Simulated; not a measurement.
**H2O2: rigid scan of one bond length from a Python script**

A script is to give a rigid scan of one bond length; the system is H2O2. SMILES: OO.

Computed with an electronic-structure code through its Python package. Level of theory: CCSD(T)/def2-TZVP.

### 1 The structure

Bond lengths: O1–O2 1.421 Å, O1–H3 0.966 Å, O2–H4 0.966 Å. Angles: O1–O2–H4 102.0°, O2–O1–H3 102.1°.

No structure file is read: the coordinates are typed or built in the script.

### 2 The code

File h2o2_scan.py:

```python
"""Stretching a bond of H2O2, the rest held rigid."""

import dft
import matplotlib.pyplot as plt
import numpy as np

BASIS = "def2-TZVP"
LEVEL = "ccsd_t"

GEOMETRY = """
O    -0.28346   -0.63913   -0.12463
O     0.28176    0.64021    0.12597
H    -0.02092   -1.13435    0.66204
H     0.02262    1.13327   -0.66338
"""

mol = dft.Crystal.molecule()
for line in GEOMETRY.strip().splitlines():
    symbol, *xyz = line.split()
    mol = mol.atom(symbol, [float(v) for v in xyz])

symbols = [site.symbol for site in mol.cartesian_sites]
start = np.array([site.position_ang for site in mol.cartesian_sites])
axis = (start[0] - start[1]) / np.linalg.norm(start[0] - start[1])
moving = [0, 2]
lengths, energies = [1.21, 1.31, 1.42, 1.56, 1.78, 2.13, 2.56, 3.13], []
for length in lengths:
    xyz = start.copy()
    xyz[moving] += (length - np.linalg.norm(start[0] - start[1])) * axis
    point = dft.Crystal.molecule()
    for symbol, place in zip(symbols, xyz):
        point = point.atom(symbol, place.tolist())
    calc = (
        point.calculation()
        .basis(gaussian=BASIS)
        .correlation(LEVEL)
    )
    r = calc.run(threads=1).report
    energies.append(r["free_energy_ev"])
    print(f"r = {length:6.3f} A  E = {energies[-1]:.5f} eV  <S^2> = {abs(r['mean_field']['state']['spin_squared']):.3f}")

print("energy above the lowest point (eV):", [round(e - min(energies), 3) for e in energies])
plt.figure(figsize=(4.5, 3))
plt.plot(lengths, np.array(energies) - min(energies), "o-")
plt.xlabel("bond length (A)")
plt.ylabel("E - E(min) (eV)")
plt.tight_layout()
plt.savefig("scan.png", dpi=100)
```

### 3 Launch

On the command line:

```bash
python h2o2_scan.py
```

Q: Predict the main results. Wanted: range of energy; lowest point, distance.

The runs gave:

```
                  quantity     value
             runs compared         8
           range of energy  1.789 eV
lowest point, distance (Å)      1.42
```

What this shows: The lowest point, at 1.42, lies inside the range. The ends stand 1.43 and 1.53 eV above it. The distance scanned is the script's pair 1, 0. In CPU time, run 7 (distance 2.56) cost about 8 times as much as run 2 (distance 1.31). The rest of the molecule is held rigid at a force-field or estimated start geometry, and the basis set is modest; single-reference methods fail as a bond breaks. The orbitals are restricted, so S² is zero by construction. Toward dissociation an unrestricted state lies under the restricted one, by 1 to 2 eV or more. The program flagged doubts on a correlated run, so those values may be off.

**Sources of the measured values.**

Hydrogen peroxide is a twisted chain in which a single O–O bond joins two hydroxyl groups turned out of a common plane. In the gas the O–O bond is 1.4518 ± 0.0006 Å long and the O–H bond 0.962 ± 0.001 Å, with an H–O–O angle of 100.0 ± 0.1° and a dihedral angle of 113.7 ± 0.2° [2]. These are equilibrium parameters, fitted to the rotational constants of HOOH, HOOD and DOOD after coupled-cluster corrections for vibration [2]. They can be compared directly with a computed minimum, though they are not wholly independent of theory.

The measured rotational constants describe the vibrating molecule. For the ground state of HOOH, A, B and C are 301730.35, 26168.41 and 25158.11 MHz, and for DOOD 165084.51, 23328.73 and 22018.50 MHz, all quoted from earlier work [2]. Vibrational averaging places them below the constants of the static equilibrium structure, so a calculation at the minimum should give larger ones.

The two hydroxyl groups can also tunnel through the trans barrier between mirror-image forms, which splits the ground state. In HOOD, studied by submillimetre and far-infrared spectroscopy in a flowing gas of mixed isotopologues at room temperature, the splitting is 173461.54 ± 0.02 MHz [2], or roughly 6 cm⁻¹. The fit includes interaction between the two sublevels and gives each its own constants: A, B and C are 212836.71, 24848.38 and 23397.99 MHz in the lower, and 212665.34, 24812.97 and 23447.92 MHz in the upper, with fit uncertainties below 0.1 MHz [2]. A static calculation has no such splitting; it appears only when the torsional motion is solved on the potential. It also depends strongly on isotope, and in HOOH is roughly twice as large.

The infrared bands belong to H₂O₂ in ices and are doubtful as frequencies of the free molecule. After electron-irradiated water ice had been warmed to 170 K and most of the water had sublimed, the residue showed the asymmetric bend at 1389 cm⁻¹, the symmetric bend at 1454 cm⁻¹ and their combination at 2848 cm⁻¹ [3]. In the crystalline water ice at 12 K the combination band lay at 2851 ± 2 cm⁻¹ and was about 45 cm⁻¹ wide [3]. Hydrogen bonding stiffens the bends, the asymmetric one most, and so puts them well above their gas-phase positions. H₂¹⁸O₂, formed at 10 K in an ice grown from acetylene, ¹⁸O₂ and hydrogen atoms, absorbed at 832 and 1384 cm⁻¹ in reflection–absorption spectra [1]; the lower band is probably the O–O stretch.

Sources

[1] "Formation of complex molecules in translucent clouds: Acetaldehyde, vinyl alcohol, ketene, and ethanol via nonenergetic processing of C2H2 ice" (2020, arXiv:2002.06971)
[2] "Accidental Interaction in the Torsional Spectrum of Singly Deuterated Hydrogen Peroxide HOOD" (2021, arXiv:2105.09186)
[3] "Formation of Hydrogen, Oxygen, and Hydrogen Peroxide in Electron Irradiated Crystalline Water Ice" (2005, arXiv:astro-ph/0511548)

Cost: 9 timed runs behind this (inputs of 4 atoms) took 1.7 to 43 s of wall time each (median 2.4 s), on one thread of Arm Neoverse V1. The hosts were shared with other jobs. The program was a development build.
